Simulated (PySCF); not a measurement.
**borane phosphine (BPH₆): NMR shifts, electronic excitations and K edges in gas and solvents**

Aim: compute the NMR shifts, electronic excitations and K edges of borane phosphine (BPH₆) (`[BH3-][PH3+]`), and see what a dielectric continuum does where one was used.

Computed with PySCF 2.14.0, with density-fitted response routines of our own, on a single molecule, in the gas phase or a continuum. Atoms count from 0, in the outputs and in this text.

**Measured values to compare with.**

From NIST CCCBDB Release 22 (SRD 101), experimental dipoles, for the gas: dipole moment 4 D.

The runs below are set against these values where they give the same quantity.

### 1 The starting structure

8 atoms, charge 0, multiplicity 1; geometry from: GFN2-xTB.

Bonds of the start (Å): B0–P1 1.91, B0–H2 1.19, B0–H3 1.19, B0–H4 1.19, P1–H5 1.39, P1–H6 1.39, P1–H7 1.39.

### 2 Geometry optimisation at PBE0-D3(BJ)/def2-SVP

What the job is given:

```
{"job": {"xc": "PBE0", "basis": "def2-SVP", "d3": "d3bj", "grid": 1, "kind": "geom"}, "charge": 0, "multiplicity": 1}
B     -1.101985    -0.058313    -0.019203
P      0.801153     0.044138     0.008359
H     -1.461990     0.804459     0.718920
H     -1.399019     0.128706    -1.157630
H     -1.351772    -1.156767     0.367849
H      1.500883    -0.127924     1.192979
H      1.568528    -0.827378    -0.749612
H      1.453259     1.202491    -0.386228
```

Command:

```
$ OMP_NUM_THREADS=1 python probes_run.py task.json out
```

One launch serves the whole session: the jobs run in the order shown.

Log:

```text
step   0  E = -369.47990673  max force = 0.015348
step   1  E = -369.48320040  max force = 0.006387
step   2  E = -369.48327043  max force = 0.001515
step   3  E = -369.48327592  max force = 0.000382
optimisation converged
```

It took 3.9 s on 1 thread of Arm Neoverse V1, shared host; peak memory 0.29 GiB.

Step by step:

| step | energy from step 0 (eV) | largest force component (eV/Å) |
| --- | --- | --- |
| 0 | 0.0000 | 0.7892 |
| 1 | -0.0896 | 0.3284 |
| 2 | -0.0915 | 0.0779 |
| 3 | -0.0917 | 0.0196 |

Distances of close pairs at the start and the end, largest changes first:

| bond | before (Å) | after (Å) | change (Å) |
| --- | --- | --- | --- |
| P1–H5 | 1.387 | 1.417 | +0.030 |
| P1–H7 | 1.387 | 1.417 | +0.030 |
| P1–H6 | 1.387 | 1.417 | +0.030 |
| B0–H2 | 1.191 | 1.220 | +0.029 |
| B0–H4 | 1.191 | 1.220 | +0.029 |
| B0–H3 | 1.191 | 1.220 | +0.029 |
| B0–P1 | 1.906 | 1.921 | +0.015 |

The end geometry stands in the next job.

| at the end point | value |
| --- | --- |
| point group (found at 0.08 Å tolerance) | C3v |
| rotational constants (GHz, main isotopes) | 56.352, 10.671, 10.671 |
| dipole moment (D) | 4.31 |

### 3 Shielding tensors: PBE0/pcSseg-1 in cyclohexane

What the job is given:

```
{"job": {"kind": "nmr", "xc": "PBE0", "basis": "pcSseg-1", "solvent": "cyclohexane", "pop": true}, "charge": 0, "multiplicity": 1}
B     -1.144904    -0.061940    -0.018728
P      0.772888     0.043102     0.010354
H     -1.495314     0.826626     0.740972
H     -1.427649     0.131808    -1.190048
H     -1.379942    -1.191396     0.379447
H      1.433918    -0.140639     1.249904
H      1.504503    -0.873179    -0.784887
H      1.381577     1.253370    -0.404360
```

Method: GIAO PBE0/pcSseg-1 NMR shielding, non-relativistic, IEF-PCM cyclohexane.

Log:

```text
coarse grid: 6432 points
cycle   1  E = -369.5371298322  dE = -1.125e-01  |g| = 3.341e-01  |ddm| = 2.187e+00
cycle   2  E = -369.5412368528  dE = -4.107e-03  |g| = 3.176e-01  |ddm| = 8.409e-01
cycle   3  E = -369.5783041340  dE = -3.707e-02  |g| = 1.115e-02  |ddm| = 4.081e-01
cycle   4  E = -369.5783396886  dE = -3.555e-05  |g| = 4.128e-03  |ddm| = 1.641e-02
cycle   5  E = -369.5783442606  dE = -4.572e-06  |g| = 1.165e-03  |ddm| = 5.886e-03
final grid: 55368 points
cycle   6  E = -369.5908082175  dE = -1.310e-05  |g| = 3.524e-03  |ddm| = 1.425e-02
cycle   7  E = -369.5908084663  dE = -2.487e-07  |g| = 3.366e-03  |ddm| = 6.992e-03
cycle   8  E = -369.5908122047  dE = -3.738e-06  |g| = 1.086e-04  |ddm| = 3.661e-03
cycle   9  E = -369.5908122090  dE = -4.275e-09  |g| = 3.695e-05  |ddm| = 2.439e-04
cycle  10  E = -369.5908122093  dE = -3.348e-10  |g| = 8.636e-06  |ddm| = 4.621e-05
converged SCF energy = -369.5908122093

GIAO shielding tensors (ppm)
atom      isotropic    diamagn.    paramagn.     s11        s22        s33       span
  0 B      152.871     189.840     -36.968    152.289    153.156    153.170      0.881
  1 P      460.374     966.867    -506.493    430.470    430.519    520.132     89.662
  2 H       30.392      28.579       1.813     27.026     29.111     35.038      8.011
  3 H       30.391      28.578       1.813     27.025     29.111     35.038      8.013
  4 H       30.391      28.577       1.814     27.026     29.110     35.037      8.010
  5 H       26.993      28.584      -1.591     23.521     23.599     33.859     10.338
  6 H       26.993      28.583      -1.590     23.521     23.600     33.858     10.337
  7 H       26.991      28.582      -1.590     23.518     23.600     33.856     10.338
```

It took 3.1 s on 1 thread of Arm Neoverse V1, shared host; peak memory 0.36 GiB.

Shifts follow as δ = σ(reference) − σ, with reference shieldings (ppm) from runs at the same level and on the same kind of geometry: 1H TMS 31.26, 31P PH3 584.6, 11B BF3·OEt2 101.0. The references are single molecules in the same continuum, so shifts against H2O, NH3, PH3, H3PO4 or CFCl3 are not on the usual liquid scales and can be off by tens of ppm. Atoms listed in one row are averaged.

| atoms | environment | σ (ppm) | δ (ppm) |
| --- | --- | --- | --- |
| H5, H6, H7 | hydrogen on a phosphorus bonded to B | 26.99 | 4.26 |
| H2, H3, H4 | hydrogen on a boron bonded to P | 30.39 | 0.87 |
| B0 | boron bonded to P, 3 H | 152.9 | -51.9 |
| P1 | phosphorus bonded to B, 3 H | 460.4 | 124.2 |

Charges from the same density, by scheme (e):

| atoms | Mulliken | IAO | Hirshfeld | ESP fit |
| --- | --- | --- | --- | --- |
| B0 | -0.32 | -0.64 | -0.16 | -0.18 |
| P1 | 0.11 | 0.59 | 0.32 | 0.48 |

Mayer bond orders: B0–P1 0.81.

### 4 Shielding tensors: PBE0/pcSseg-1 in water

Settings changed since step 3:

```diff
@@ -1,2 +1,2 @@
-{"job": {"kind": "nmr", "xc": "PBE0", "basis": "pcSseg-1", "solvent": "cyclohexane", "pop": true}, "charge": 0, "multiplicity": 1}
+{"job": {"kind": "nmr", "xc": "PBE0", "basis": "pcSseg-1", "solvent": "water", "pop": false}, "charge": 0, "multiplicity": 1}
 B     -1.144904    -0.061940    -0.018728
```

Level: GIAO PBE0/pcSseg-1 NMR shielding, non-relativistic, IEF-PCM water.

Log:

```text
coarse grid: 6432 points
cycle   1  E = -369.5487994109  dE = -1.239e-01  |g| = 3.217e-01  |ddm| = 2.188e+00
cycle   2  E = -369.5549781295  dE = -6.179e-03  |g| = 2.940e-01  |ddm| = 6.880e-01
cycle   3  E = -369.5856550667  dE = -3.068e-02  |g| = 1.034e-02  |ddm| = 3.283e-01
cycle   4  E = -369.5856864388  dE = -3.137e-05  |g| = 4.290e-03  |ddm| = 1.704e-02
cycle   5  E = -369.5856913216  dE = -4.883e-06  |g| = 9.833e-04  |ddm| = 6.524e-03
final grid: 55368 points
cycle   6  E = -369.5981509605  dE = -1.327e-05  |g| = 3.558e-03  |ddm| = 1.435e-02
cycle   7  E = -369.5981514290  dE = -4.685e-07  |g| = 3.324e-03  |ddm| = 6.636e-03
cycle   8  E = -369.5981549925  dE = -3.563e-06  |g| = 1.001e-04  |ddm| = 3.321e-03
cycle   9  E = -369.5981549955  dE = -3.064e-09  |g| = 4.487e-05  |ddm| = 2.090e-04
cycle  10  E = -369.5981549961  dE = -5.344e-10  |g| = 6.650e-06  |ddm| = 5.393e-05
converged SCF energy = -369.5981549961

GIAO shielding tensors (ppm)
atom      isotropic    diamagn.    paramagn.     s11        s22        s33       span
  0 B      153.268     190.566     -37.298    153.185    153.303    153.317      0.131
  1 P      462.393     966.733    -504.340    435.730    435.808    515.642     79.912
  2 H       30.718      29.175       1.542     27.478     29.519     35.155      7.677
  3 H       30.716      29.173       1.543     27.476     29.518     35.155      7.680
  4 H       30.715      29.172       1.544     27.476     29.516     35.153      7.677
  5 H       26.747      28.025      -1.278     23.085     23.349     33.807     10.722
  6 H       26.746      28.023      -1.277     23.084     23.349     33.805     10.721
  7 H       26.744      28.022      -1.277     23.081     23.349     33.803     10.722
```

Run time: 2 s. Hardware: 1 thread of Arm Neoverse V1, shared host; peak memory 0.37 GiB.

Key values: δ B0 -51.9, P1 124.7, H5 4.49, H2 0.52 ppm (means over like atoms).

### 5 Excited states and response: CAM-B3LYP/def2-SVPD

Settings changed since step 4:

```diff
@@ -1,2 +1,2 @@
-{"job": {"kind": "nmr", "xc": "PBE0", "basis": "pcSseg-1", "solvent": "water", "pop": false}, "charge": 0, "multiplicity": 1}
+{"job": {"kind": "uv", "xc": "CAM-B3LYP", "basis": "def2-SVPD", "dynamic": true, "nstates": 6, "ntriplets": 0}, "charge": 0, "multiplicity": 1}
 B     -1.144904    -0.061940    -0.018728
```

With the program's defaults for keys left out, this is: TDDFT CAM-B3LYP/def2-SVPD, vertical, gas phase, core orbitals frozen in the response.

Log:

```text
coarse grid: 6432 points
cycle   1  E = -369.5575952065  dE = -1.031e-01  |g| = 2.870e-01  |ddm| = 2.758e+00
cycle   2  E = -369.5783219365  dE = -2.073e-02  |g| = 1.929e-01  |ddm| = 8.815e-01
cycle   3  E = -369.5923644427  dE = -1.404e-02  |g| = 1.634e-02  |ddm| = 3.396e-01
cycle   4  E = -369.5924761810  dE = -1.117e-04  |g| = 3.892e-03  |ddm| = 7.584e-02
cycle   5  E = -369.5924820145  dE = -5.834e-06  |g| = 1.293e-03  |ddm| = 1.079e-02
final grid: 55368 points
cycle   6  E = -369.6368702290  dE = -5.603e-06  |g| = 8.803e-04  |ddm| = 1.989e-02
cycle   7  E = -369.6368704051  dE = -1.761e-07  |g| = 5.525e-04  |ddm| = 3.822e-03
cycle   8  E = -369.6368705056  dE = -1.005e-07  |g| = 4.632e-05  |ddm| = 1.268e-03
cycle   9  E = -369.6368705067  dE = -1.154e-09  |g| = 1.512e-05  |ddm| = 1.914e-04
cycle  10  E = -369.6368705068  dE = -8.993e-11  |g| = 3.315e-06  |ddm| = 3.268e-05
converged SCF energy = -369.6368705068

Static polarisability (au): isotropic 47.608, principal 42.907 42.908 57.007

Singlet excitations
state   eV       nm        f      main configurations
  1   7.8501    157.9   0.00749   H->L 0.95
  2   7.8503    157.9   0.00751   H-1->L 0.95
  3   8.0447    154.1   0.00597   H-2->L 0.85
  4   8.1125    152.8   0.00000   H-1->L+1 0.51, H->L+2 0.47
  5   8.1260    152.6   0.00060   H->L+2 0.31, H-1->L+1 0.28, H-2->L+1 0.18
  6   8.1273    152.6   0.00053   H->L+1 0.29, H-1->L+2 0.29, H-2->L+2 0.18
```

It took 3.7 s on 1 thread of Arm Neoverse V1, shared host; peak memory 0.42 GiB.

Frontier orbitals and where they lie:

| orbital | eV | atoms |
| --- | --- | --- |
| HOMO−3 | -13.75 | P1 46 %, H6 28 %, H7 12 % |
| HOMO−2 | -10.37 | B0 33 %, P1 32 %, H4 8 % |
| HOMO−1 | -9.97 | B0 42 %, H3 27 %, H2 10 % |
| HOMO | -9.97 | B0 42 %, H4 22 %, H2 20 % |
| LUMO | 0.76 | P1 32 %, B0 21 %, H7 14 % |
| LUMO+1 | 1.51 | P1 45 %, H7 18 %, H6 16 % |
| LUMO+2 | 1.51 | P1 45 %, H5 20 %, H6 12 % |

With each of the 6 states as a Gaussian band of 0.4 eV half-width at 1/e, the curve within the window shown has maxima at 157 nm (ε 840) L/(mol cm). Beyond the last state computed it falls off for lack of states. The curve at chosen wavelengths:

| nm | ε (L/mol/cm) |
| --- | --- |
| 147 | 199 |
| 148 | 268 |
| 149 | 348 |
| 150 | 436 |
| 151 | 528 |
| 152 | 617 |
| 153 | 698 |
| 154 | 765 |
| 155 | 814 |
| 156 | 840 |
| 157 | 842 |
| 158 | 821 |
| 159 | 779 |
| 160 | 720 |
| 161 | 649 |
| 162 | 571 |
| 163 | 490 |
| 164 | 411 |
| 165 | 337 |
| 166 | 271 |
| 167 | 213 |
| 168 | 164 |
| 169 | 124 |
| 170 | 92 |

Ground-state properties from the same run:

| property | computed | measured |
| --- | --- | --- |
| dipole moment (D) | 4.19 | 4.00 |
| polarisability (Å³) | 7.05 | – |
| HOMO–LUMO gap (eV) | 10.74 | – |
| −ε(HOMO) (eV) | 9.97 | – |
| C6 with itself (au) | 797 | – |

Measured: gas; NIST CCCBDB Release 22 (SRD 101), experimental dipoles.

### 6 Excited states and response: CAM-B3LYP/def2-SVPD in cyclohexane

Settings changed since step 5:

```diff
@@ -1,2 +1,2 @@
-{"job": {"kind": "uv", "xc": "CAM-B3LYP", "basis": "def2-SVPD", "dynamic": true, "nstates": 6, "ntriplets": 0}, "charge": 0, "multiplicity": 1}
+{"job": {"kind": "uv", "xc": "CAM-B3LYP", "basis": "def2-SVPD", "solvent": "cyclohexane", "nstates": 6, "ntriplets": 0}, "charge": 0, "multiplicity": 1}
 B     -1.144904    -0.061940    -0.018728
```

Level: TDDFT CAM-B3LYP/def2-SVPD, vertical, IEF-PCM cyclohexane (non-equilibrium linear response), core orbitals frozen in the response.

Log:

```text
coarse grid: 6432 points
cycle   1  E = -369.5662955359  dE = -1.116e-01  |g| = 2.730e-01  |ddm| = 2.760e+00
cycle   2  E = -369.5857006133  dE = -1.941e-02  |g| = 1.749e-01  |ddm| = 8.543e-01
cycle   3  E = -369.5968163012  dE = -1.112e-02  |g| = 1.513e-02  |ddm| = 3.278e-01
cycle   4  E = -369.5969153743  dE = -9.907e-05  |g| = 3.727e-03  |ddm| = 7.007e-02
cycle   5  E = -369.5969204741  dE = -5.100e-06  |g| = 1.257e-03  |ddm| = 1.108e-02
final grid: 55368 points
cycle   6  E = -369.6413058072  dE = -5.602e-06  |g| = 8.249e-04  |ddm| = 1.999e-02
cycle   7  E = -369.6413059746  dE = -1.674e-07  |g| = 4.893e-04  |ddm| = 3.683e-03
cycle   8  E = -369.6413060535  dE = -7.891e-08  |g| = 4.861e-05  |ddm| = 1.155e-03
cycle   9  E = -369.6413060547  dE = -1.249e-09  |g| = 1.479e-05  |ddm| = 1.995e-04
cycle  10  E = -369.6413060548  dE = -8.436e-11  |g| = 3.220e-06  |ddm| = 3.496e-05
converged SCF energy = -369.6413060548

Static polarisability (au): isotropic 53.465, principal 48.373 48.374 63.648

Singlet excitations
state   eV       nm        f      main configurations
  1   8.0457    154.1   0.02587   H->L 0.95
  2   8.0459    154.1   0.02594   H-1->L 0.95
  3   8.2270    150.7   0.00679   H-2->L 0.89
  4   8.3560    148.4   0.02728   H-2->L+2 0.57, H->L+1 0.12
  5   8.3577    148.3   0.02756   H-2->L+3 0.57, H-1->L+1 0.11
  6   8.4044    147.5   0.00001   H-1->L+2 0.44, H->L+3 0.44
```

It took 3.4 s on 1 thread of Arm Neoverse V1, shared host; peak memory 0.43 GiB.

This run: HOMO -10.02 eV, LUMO 0.99 eV; lowest singlet 8.05 eV.

### 7 TDDFT and polarisability: CAM-B3LYP/def2-SVPD in water

Settings changed since step 6:

```diff
@@ -1,2 +1,2 @@
-{"job": {"kind": "uv", "xc": "CAM-B3LYP", "basis": "def2-SVPD", "solvent": "cyclohexane", "nstates": 6, "ntriplets": 0}, "charge": 0, "multiplicity": 1}
+{"job": {"kind": "uv", "xc": "CAM-B3LYP", "basis": "def2-SVPD", "solvent": "water", "nstates": 6, "ntriplets": 0}, "charge": 0, "multiplicity": 1}
 B     -1.144904    -0.061940    -0.018728
```

Method: TDDFT CAM-B3LYP/def2-SVPD, vertical, IEF-PCM water (non-equilibrium linear response), core orbitals frozen in the response.

Log:

```text
coarse grid: 6432 points
cycle   1  E = -369.5770992682  dE = -1.222e-01  |g| = 2.602e-01  |ddm| = 2.763e+00
cycle   2  E = -369.5947971351  dE = -1.770e-02  |g| = 1.597e-01  |ddm| = 8.417e-01
cycle   3  E = -369.6037941443  dE = -8.997e-03  |g| = 1.414e-02  |ddm| = 3.111e-01
cycle   4  E = -369.6038894539  dE = -9.531e-05  |g| = 3.593e-03  |ddm| = 6.268e-02
cycle   5  E = -369.6038943756  dE = -4.922e-06  |g| = 1.109e-03  |ddm| = 1.155e-02
final grid: 55368 points
cycle   6  E = -369.6482746388  dE = -5.587e-06  |g| = 6.921e-04  |ddm| = 2.044e-02
cycle   7  E = -369.6482747779  dE = -1.391e-07  |g| = 3.651e-04  |ddm| = 3.298e-03
cycle   8  E = -369.6482748224  dE = -4.454e-08  |g| = 5.373e-05  |ddm| = 9.176e-04
cycle   9  E = -369.6482748239  dE = -1.499e-09  |g| = 1.327e-05  |ddm| = 2.280e-04
cycle  10  E = -369.6482748240  dE = -7.253e-11  |g| = 3.549e-06  |ddm| = 3.549e-05
converged SCF energy = -369.6482748240

Static polarisability (au): isotropic 64.817, principal 59.835 59.848 74.768

Singlet excitations
state   eV       nm        f      main configurations
  1   8.2743    149.8   0.07096   H->L 0.96
  2   8.2746    149.8   0.07111   H-1->L 0.96
  3   8.4385    146.9   0.00354   H-2->L 0.90
  4   8.6324    143.6   0.04056   H-2->L+2 0.62, H->L+1 0.22
  5   8.6333    143.6   0.04093   H-2->L+3 0.62, H-1->L+1 0.22
  6   8.8095    140.7   0.02658   H-1->L+1 0.45, H-1->L+2 0.17, H->L+3 0.15
```

Wall time 3.3 s (1 thread of Arm Neoverse V1, shared host); peak memory 0.43 GiB.

In short: HOMO -10.15 eV, LUMO 1.15 eV; lowest singlet 8.27 eV.

### 8 Core excitations: BHandHLYP/def2-SVPD+aug-pcX-1+pcseg-1

Settings changed since step 7:

```diff
@@ -1,2 +1,2 @@
-{"job": {"kind": "uv", "xc": "CAM-B3LYP", "basis": "def2-SVPD", "solvent": "water", "nstates": 6, "ntriplets": 0}, "charge": 0, "multiplicity": 1}
+{"job": {"kind": "xas", "xc": "BHandHLYP", "basis": {"default": "aug-pcX-1", "H": "pcseg-1", "P": "def2-SVPD"}}, "charge": 0, "multiplicity": 1}
 B     -1.144904    -0.061940    -0.018728
```

With the program's defaults for keys left out, this is: core-valence-separated TDA BHandHLYP/aug-pcX-1 H:pcseg-1 P:def2-SVPD, K edges, non-relativistic, gas phase.

Log:

```text
coarse grid: 6432 points
cycle   1  E = -369.5817394202  dE = -1.177e-01  |g| = 2.938e-01  |ddm| = 2.239e+00
cycle   2  E = -369.6032737226  dE = -2.153e-02  |g| = 1.927e-01  |ddm| = 7.066e-01
cycle   3  E = -369.6170594374  dE = -1.379e-02  |g| = 1.877e-02  |ddm| = 2.668e-01
cycle   4  E = -369.6171963256  dE = -1.369e-04  |g| = 4.195e-03  |ddm| = 2.805e-02
cycle   5  E = -369.6172022833  dE = -5.958e-06  |g| = 1.146e-03  |ddm| = 8.986e-03
final grid: 55368 points
cycle   6  E = -369.6481109181  dE = -1.286e-05  |g| = 1.074e-03  |ddm| = 8.904e-03
cycle   7  E = -369.6481110798  dE = -1.617e-07  |g| = 5.121e-04  |ddm| = 2.696e-03
cycle   8  E = -369.6481111626  dE = -8.275e-08  |g| = 9.183e-05  |ddm| = 9.036e-04
cycle   9  E = -369.6481111653  dE = -2.771e-09  |g| = 1.294e-05  |ddm| = 1.620e-04
cycle  10  E = -369.6481111654  dE = -6.264e-11  |g| = 4.245e-06  |ddm| = 2.573e-05
converged SCF energy = -369.6481111654

B K edge
   eV          f      from atoms
  188.352   0.04275   B0
  188.945   0.00265   B0
  189.036   0.00038   B0
  189.037   0.00038   B0
  189.829   0.01637   B0
  189.829   0.01636   B0
  190.298   0.01931   B0
  190.632   0.00226   B0
```

Wall time 1.3 s (1 thread of Arm Neoverse V1, shared host); peak memory 0.43 GiB.

### 9 Run by run: NMR shifts

Shifts (ppm), means over like atoms, with basis size and wall time:

| run | H5 | H2 | B0 | P1 | functions | time |
| --- | --- | --- | --- | --- | --- | --- |
| PBE0/pcSseg-1 in cyclohexane | 4.26 | 0.87 | -51.9 | 124.2 | 71 | 3.1 s |
| PBE0/pcSseg-1 in water | 4.49 | 0.52 | -51.9 | 124.7 | 71 | 2 s |

The continuum's effect on the ground state:

| solvent | ε | polarisation energy (Eh) | μ (D) |
| --- | --- | --- | --- |
| cyclohexane | 2.02 | -0.0052 | 4.91 |
| water | 78.36 | -0.0155 | 5.81 |

### 10 Comparing the runs: electronic excitations

Excitations and ground-state properties, with basis size and wall time:

| run | lowest singlet (eV) | brightest (eV) | f | gap (eV) | α (Å³) | μ (D) | functions | time |
| --- | --- | --- | --- | --- | --- | --- | --- | --- |
| CAM-B3LYP/def2-SVPD | 7.85 | 7.85 | 0.008 | 10.74 | 7.05 | 4.19 | 92 | 3.7 s |
| CAM-B3LYP/def2-SVPD in cyclohexane | 8.05 | 8.36 | 0.028 | 11.01 | 7.92 | 4.78 | 92 | 3.4 s |
| CAM-B3LYP/def2-SVPD in water | 8.27 | 8.27 | 0.071 | 11.30 | 9.60 | 5.73 | 92 | 3.3 s |

The continuum's effect on the ground state:

| solvent | ε | polarisation energy (Eh) | μ (D) |
| --- | --- | --- | --- |
| cyclohexane | 2.02 | -0.0049 | 4.78 |
| water | 78.36 | -0.0148 | 5.73 |

### 11 Results

| quantity | value |
| --- | --- |
| point group | C3v |
| rotational constants (main isotopes) | 56.35, 10.67, 10.67 GHz |
| 1H shifts against TMS (PBE0/pcSseg-1, cyclohexane, means over atoms taken as alike) | 4.26, 0.87 ppm |
| 11B shifts against BF3·OEt2 (PBE0/pcSseg-1, cyclohexane) | -51.9 ppm |
| 31P shifts against PH3 (PBE0/pcSseg-1, cyclohexane) | 124.2 ppm |
| lowest singlet (CAM-B3LYP/def2-SVPD) | 7.85 eV (158 nm), f = 0.007 |
| brightest single state of those computed | state 2, 7.85 eV, f = 0.008 |
| B K edge | first line 188.35 eV, strongest 188.35 eV (f = 0.043) |
| range of the shift of P1 | 124.2 to 124.7 ppm |
| range of the lowest singlet | 7.85 to 8.27 eV |

**Reading.** Over 3 steps the energy fell by 0.092 eV; of the close pairs, P1–H5 changed most, 1.387 to 1.417 Å. At PBE0/pcSseg-1: The widest tensor belongs to P1: span 90 ppm, with a paramagnetic part of -506 ppm. The first singlet state (HOMO→LUMO 0.95) lies at 7.85 eV and is weak; of the 6 states computed, the strongest absorption comes from states 1 to 2 together at 7.85 eV. The dipole moment, 4.19 D, compares with 4.00 D measured. At the B edge the strongest single line lifts a 1s electron of B0 into several orbitals, led by LUMO (weight 0.42), and it is the first line. Absolute edge energies from this method are off by several eV; spacings are better. In ppm, P1 moves most: its shift spreads over 0.5 ppm, from 124.2 (PBE0/pcSseg-1 in cyclohexane) to 124.7 (PBE0/pcSseg-1 in water). The continuum holds electrostatics alone: no hydrogen bonds to the solvent, and the gas-phase geometry is kept. The lowest singlet runs from 7.85 eV (CAM-B3LYP/def2-SVPD) to 8.27 eV (CAM-B3LYP/def2-SVPD in water), while the orbital gap spans 10.74 to 11.30 eV. The lowest state need not be the same one in every run.
